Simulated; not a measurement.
LaPt2 (cubic Laves (MgCu2 type), Fd-3m), PBE in a plane-wave PAW code, all energies at zero smearing, with the estimated change up to a 700 eV cutoff added, with one set of potentials and settings (totals compare only within such a set). Cell of 6 atoms (4 Pt, 2 La): -62598.678 eV.

```csv
element,reference phase,E (eV/atom)
Pt,"Fm-3m, 1 atoms in the cell",-12523.0127
La,"P6_3/mmc, 4 atoms in the cell",-6250.0953
```

Formation energy per atom, worked out: (-62598.678 − 4×(-12523.0127) − 2×(-6250.0953))/6 = -1.073 eV/atom (-104 kJ per mol of atoms), at 0 K, without zero-point energy or fitted corrections.

Measured, for comparison: ΔH_f (eV/atom) -0.93 [room temperature; 298 K; as given in Amanda Wang, Ryan Kingsbury, Matthew McDermott et al., Scientific Reports (2021), doi:10.1038/s41598-021-94550-5] against -1.07. The calculation is for a static lattice.

The workflow started from an entry of the Crystallography Open Database (COD). Its standing as an ambient phase is unchecked. The PBE relaxation kept the symmetry of its start; whether a distortion lowers the energy is not shown. The run is not spin-polarised. The references are the lowest solids computed at this level, not always the standard phases. Scalar-relativistic: spin–orbit coupling is off unless named, which matters more the heavier the elements.

Potentials: the later of the program's two PAW sets.
